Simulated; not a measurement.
# B2O (quintet): correlated methods under varied settings, part 2 of 2

Gaussian basis; the settings change from run to run.

## Step 7: CASCI(6,7)/STO-3G

in.yaml

```yaml
crystal:
  periodic: [false, false, false]
  atoms:
    - {symbol: B, position_ang: [0.000000, 0.000000, 1.320500]}
    - {symbol: O, position_ang: [0.000000, 0.000000, -0.008600]}
    - {symbol: B, position_ang: [0.000000, 0.000000, -1.311900]}
basis:
  gaussian: {orbitals: STO-3G}
magnetization: {spin_polarized: false, initial_magnetization: 4}
correlation: {active_space: {window: {electrons: 6, orbitals: 7}, fixed_orbitals: true}}
scf: {lower_state_search: light}
output: {forces: true}
```

Command:

```console
$ dft run in.yaml --threads 1 --pin off --events-out ev --progress --plain --max-ram 2393MiB
```

What it wrote:

```text
Functional definition: HF
  name "HF"
  cite "Fock, Z. Phys. 61, 126 (1930) doi:10.1007/BF01340294"
  parent pbe
  exchange = exact_x
  correlation = 0
200 factors; integrals over basis functions are off by at most 5.8e-5 eV
mean field evaluation 1: about -3326.4745 eV, gradient 1.2e1 eV
mean field evaluation 2: about -3326.5365 eV, gradient 1.2e1 eV
mean field evaluation 4: about -3328.2369 eV, gradient 1.7e0 eV
mean field evaluation 8: about -3328.2548 eV, gradient 1.6e-1 eV
mean field evaluation 16: about -3328.2550 eV, gradient 2.1e-5 eV
mean field evaluation 32: about -3328.7832 eV, gradient 1.4e0 eV
mean field evaluation 64: about -3328.6975 eV, gradient 2.1e0 eV
mean field -3328.88417078 eV, -122.3342368773 hartree, gradient 2.4e-6 eV, S^2 6.000000; 5 other end points of the search recorded, 0 dependent functions left out
reference -3328.88417078 eV, -122.3342368773 hartree; 11, 7 occupied and 4, 8 virtual orbitals, 200 factors
state -3329.97480543 eV, -122.3743169616 hartree
the calculation of the forces begins
Total energy: -3329.97480543 eV, -122.3743169616 hartree
Atom 0 at     0.000000     0.000000     1.320500 Å, force     0.000000     0.000000    -2.897548 eV/Å
Atom 1 at     0.000000     0.000000    -0.008600 Å, force    -0.000000    -0.000000     1.358557 eV/Å
Atom 2 at     0.000000     0.000000    -1.311900 Å, force     0.000000    -0.000000     1.538992 eV/Å
Dipole moment:    -0.000000    -0.000000     0.022202 e Å
```

Wall time 0.12 s (1 thread of Intel Xeon 6975P-C, shared host).

From the report: 36 determinants; active occupations 1.96, 1.00, 1.00, 0.92, 0.92, 0.11, 0.08.

## Step 8: NEVPT2(4,6)/STO-3G

in.yaml: that of step 7 with these lines changed.

```diff
@@ -9,4 +9,2 @@
 magnetization: {spin_polarized: false, initial_magnetization: 4}
-correlation: {active_space: {window: {electrons: 6, orbitals: 7}, fixed_orbitals: true}}
-scf: {lower_state_search: light}
-output: {forces: true}
+correlation: {method: sc_nevpt2, electrons: outside_noble_gas, active_space: {window: {electrons: 4, orbitals: 6}}}
```

Same command.

What it wrote:

```text
Functional definition: HF
  name "HF"
  cite "Fock, Z. Phys. 61, 126 (1930) doi:10.1007/BF01340294"
  parent pbe
  exchange = exact_x
  correlation = 0
200 factors; integrals over basis functions are off by at most 5.8e-5 eV
mean field evaluation 1: about -3326.4745 eV, gradient 1.2e1 eV
mean field evaluation 2: about -3326.5365 eV, gradient 1.2e1 eV
mean field evaluation 4: about -3328.2369 eV, gradient 1.7e0 eV
mean field evaluation 8: about -3328.2548 eV, gradient 1.6e-1 eV
mean field evaluation 16: about -3328.2550 eV, gradient 2.1e-5 eV
mean field evaluation 32: about -3328.7832 eV, gradient 1.4e0 eV
mean field evaluation 64: about -3328.6975 eV, gradient 2.1e0 eV
mean field -3328.88417078 eV, -122.3342368773 hartree, gradient 2.4e-6 eV, S^2 6.000000; 5 other end points of the search recorded, 0 dependent functions left out
reference -3328.88417078 eV, -122.3342368773 hartree; 11, 7 occupied and 4, 8 virtual orbitals, 200 factors
state -3329.44160667 eV, -122.3547222687 hartree
state -3329.44160667 eV, -122.3547222687 hartree; corrected -3331.85541586 eV, -122.4434281200 hartree
Total energy: -3331.85541586 eV, -122.4434281200 hartree
```

Run time: 0.15 s. Hardware: 1 thread of Intel Xeon 6975P-C, shared host.

From the report: 4 determinants; active occupations 1.00, 1.00, 0.89, 0.89, 0.11, 0.11.

## Step 9: HF/cc-pVDZ

in.yaml

```yaml
crystal:
  periodic: [false, false, false]
  atoms:
    - {symbol: B, position_ang: [0.000000, 0.000000, 1.320500]}
    - {symbol: O, position_ang: [0.000000, 0.000000, -0.008600]}
    - {symbol: B, position_ang: [0.000000, 0.000000, -1.311900]}
basis:
  gaussian: {orbitals: cc-pVDZ}
magnetization: {spin_polarized: false, initial_magnetization: 4}
hamiltonian: {xc: hf}
output: {orbitals: {seedname: orbitals}}
```

The command is unchanged.

What it wrote:

```text
Functional definition: HF
  name "HF"
  cite "Fock, Z. Phys. 61, 126 (1930) doi:10.1007/BF01340294"
  parent pbe
  exchange = exact_x
  correlation = 0
393 factors; integrals over basis functions are off by at most 7.0e-4 eV
mean field evaluation 1: about -3371.7761 eV, gradient 2.1e1 eV
mean field evaluation 2: about -3371.9212 eV, gradient 2.2e1 eV
mean field evaluation 4: about -3374.2620 eV, gradient 2.6e0 eV
mean field evaluation 8: about -3374.3103 eV, gradient 4.7e-1 eV
mean field evaluation 16: about -3374.3119 eV, gradient 2.6e-3 eV
mean field evaluation 32: about -3372.7741 eV, gradient 9.7e0 eV
mean field evaluation 64: about -3374.0517 eV, gradient 2.1e-1 eV
mean field evaluation 96: about -3374.3119 eV, gradient 2.3e-3 eV
mean field evaluation 128: about -3373.4946 eV, gradient 1.1e1 eV
mean field -3374.80736874 eV, -124.0218832745 hartree, gradient 6.9e-5 eV, S^2 6.000000; 7 other end points of the search recorded, 0 dependent functions left out
reference -3374.80736874 eV, -124.0218832745 hartree; 11, 7 occupied and 31, 35 virtual orbitals, 393 factors
Total energy: -3374.80736874 eV, -124.0218832745 hartree
```

Wall time 0.36 s (1 thread of Intel Xeon 6975P-C, shared host).

## Step 10: CCSD on ROHF/cc-pVDZ

in.yaml: that of step 9 with these lines changed.

```diff
@@ -7,5 +7,6 @@
 basis:
-  gaussian: {orbitals: cc-pVDZ}
+  gaussian: {orbitals: cc-pVDZ, fitting: {mean_field: def2-universal-jkfit}}
 magnetization: {spin_polarized: false, initial_magnetization: 4}
-hamiltonian: {xc: hf}
-output: {orbitals: {seedname: orbitals}}
+correlation: {method: ccsd, electrons: outside_noble_gas}
+accuracy: high
+scf: {lower_state_search: full}
```

The command is unchanged.

What it wrote:

```text
Functional definition: HF
  name "HF"
  cite "Fock, Z. Phys. 61, 126 (1930) doi:10.1007/BF01340294"
  parent pbe
  exchange = exact_x
  correlation = 0
227 factors; integrals over basis functions are off by at most 8.8e-2 eV
mean field evaluation 1: about -3371.9353 eV, gradient 2.2e1 eV
mean field evaluation 2: about -3373.9329 eV, gradient 1.3e1 eV
mean field evaluation 4: about -3374.3070 eV, gradient 5.8e-1 eV
mean field evaluation 8: about -3374.3098 eV, gradient 8.4e-2 eV
mean field evaluation 16: about -3374.7550 eV, gradient 1.3e0 eV
mean field evaluation 32: about -3374.3100 eV, gradient 2.7e-5 eV
mean field evaluation 64: about -3374.8020 eV, gradient 3.3e-1 eV
mean field evaluation 96: about -3284.0911 eV, gradient 1.3e2 eV
mean field evaluation 128: about -3287.5677 eV, gradient 6.5e1 eV
mean field evaluation 160: about -3374.7968 eV, gradient 5.7e-1 eV
mean field evaluation 192: about -3374.1729 eV, gradient 5.1e0 eV
mean field evaluation 224: about -3371.8463 eV, gradient 3.5e0 eV
mean field evaluation 256: about -3373.9999 eV, gradient 3.5e0 eV
mean field evaluation 288: about -3374.0505 eV, gradient 3.5e-2 eV
mean field evaluation 320: about -3371.7488 eV, gradient 1.5e1 eV
mean field -3374.80599610 eV, -124.0218328312 hartree, gradient 1.6e-8 eV, S^2 6.000000; 16 other end points of the search recorded, 0 dependent functions left out
mean field evaluation 352: about -3375.0397 eV, gradient 3.5e-2 eV
determinant -3374.80599610 eV, -124.0218328312 hartree, with singles and doubles -3382.61540981 eV, -124.3088234916 hartree
determinant -3374.30995159 eV, -124.0036035316 hartree, with singles and doubles -3382.68934305 eV, -124.3115404879 hartree
determinant -3374.05049520 eV, -123.9940686852 hartree, with singles and doubles -3380.94756173 eV, -124.2475312050 hartree
determinant -3374.80599610 eV, -124.0218328312 hartree, with singles and doubles -3382.63245477 eV, -124.3094498822 hartree
determinant -3374.30995159 eV, -124.0036035316 hartree, with singles and doubles -3382.68920104 eV, -124.3115352691 hartree
3 core orbitals not correlated: weight in the atoms' cores, before any rotation towards them, 1.000 or more for the frozen orbitals, at most 0.000 for the correlated occupied ones
reference -3374.30995159 eV, -124.0036035316 hartree; 8, 4 occupied and 31, 35 virtual orbitals, 227 factors
second order -7.96877916 eV of doubles, -0.22780788 eV of singles
cycle   1  -8.37924655 eV  change    2.9e-6 eV  update   2.8e-6
cycle   2  -8.37924183 eV  change    4.7e-6 eV  update   1.7e-6
cycle   3  -8.37924260 eV  change   -7.8e-7 eV  update   4.6e-7
cycle   4  -8.37924329 eV  change   -6.9e-7 eV  update   2.1e-7
cycle   5  -8.37924320 eV  change    9.3e-8 eV  update   7.8e-8
cycle   6  -8.37924312 eV  change    7.8e-8 eV  update   5.2e-8
cycle   7  -8.37924315 eV  change   -3.5e-8 eV  update   3.1e-8
cycle   8  -8.37924322 eV  change   -7.2e-8 eV  update   1.1e-7
cycle   9  -8.37924320 eV  change    2.2e-8 eV  update   4.6e-8
cycle  10  -8.37924322 eV  change   -1.3e-8 eV  update   2.2e-8
cycle  11  -8.37924324 eV  change   -2.2e-8 eV  update   1.2e-8
cycle  12  -8.37924324 eV  change   -5.9e-9 eV  update   4.2e-9
cycle  13  -8.37924324 eV  change    1.2e-9 eV  update   1.4e-9
cycle  14  -8.37924324 eV  change    2.1e-9 eV  update  6.9e-10
cycle  15  -8.37924324 eV  change  -1.4e-10 eV  update  2.3e-10
Total energy: -3382.68919483 eV, -124.3115350410 hartree
```

Run time: 2.4 s. Hardware: 1 thread of Intel Xeon 6975P-C, shared host.

From the report: correlation -8.3792 eV; T1 0.036; largest double amplitude 0.15.

## Step 11: All runs side by side

Where basis and cores are those of an earlier UCCSDT(Q)/cc-pVDZ run (-3383.0631 eV), and the state is the same kind, the miss against it is given.

```
                               level         correlated  functions  energy (eV)  from UCCSDT(Q) (meV)    time
                 MP2 on UHF/def2-SVP  outside noble gas         42   -3379.3769                        0.33 s
             BCCD(T) on ROHF/cc-pVDZ  outside noble gas         42   -3382.9971                  66.0  0.84 s
                   CASCI(6,6)/STO-3G                            15   -3328.9250                        0.09 s
BCCD(T)/cc-pVDZ (on r2SCAN orbitals)            valence         42   -3382.9648                  98.3   1.8 s
                          HF/cc-pVDZ                            42   -3374.8074                8255.7  0.63 s
                   CASCI(6,7)/STO-3G                            15   -3329.9748                        0.12 s
                  NEVPT2(4,6)/STO-3G  outside noble gas         15   -3331.8554                        0.15 s
                          HF/cc-pVDZ                            42   -3374.8074                8255.7  0.36 s
                CCSD on ROHF/cc-pVDZ  outside noble gas         42   -3382.6892                 373.9   2.4 s
```

## Step 12: Outcome

The summary covers parts 1 to 2.

| quantity | value |
| --- | --- |
| runs | 9 |
| quickest | CASCI(6,6)/STO-3G, 0.09 s |
| slowest | CCSD on ROHF/cc-pVDZ, 2.4 s |

**Reading.** Total energies in different bases, with other cores or another treatment of relativity can't be set against each other. CCSD on ROHF/cc-pVDZ took 27 times as long as CASCI(6,6)/STO-3G; the jobs differ in more than the method. Among the correlated runs with a miss given, it spans +66 to +374 meV. Hartree-Fock, CASSCF and CASCI lack dynamic correlation by design. Cores frozen from Kohn-Sham orbitals shift the total energy.
